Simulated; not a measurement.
**Phonon frequencies of one carbide, zinc-blende SiC (3C), at X and L**

Method: HSE06 (plane waves, PAW). References are measured values at room or unstated temperature, uncorrected unless marked, so that the deviations hold thermal and zero-point effects besides the level's error.

Values in cm⁻¹.

```
solid          reference  HSE06  deviation (%)
-------------  ---------  -----  -------------
3C-SiC (X TA)        373    377           +1.1
3C-SiC (X LA)        640    648           +1.2
3C-SiC (L LO)        838    856           +2.1
3C-SiC (L LA)        610    626           +2.6
3C-SiC (X TO)        761    777           +2.1
3C-SiC (X LO)        829    847           +2.2
3C-SiC (L TA)        266    270           +1.5
3C-SiC (L TO)        766    783           +2.2
```

Over these 8 modes of the one solid the mean deviation is +1.9 %, the mean absolute deviation 1.9 % (median 2.1 %), and the worst case 3C-SiC (L LA) at +2.6 %; the value is above the reference in 8 of 8 cases.

Differences are worked out from the printed values.

Each level is taken at its own relaxed cell. The program's density-functional and Hartree–Fock values are scalar-relativistic unless marked +SOC, with PAW data made under PBE.

Not in this set, of the carbides with a reference value in our tables and a result at some level: 7 for a run that failed a test (HSE06). These can be a level's best or worst cases. Solids without a released value at any level aren't counted. Layered and molecular crystals are counted apart.

References as tabulated in Wang et al. (1996), arXiv:mtrl-th/9510002.
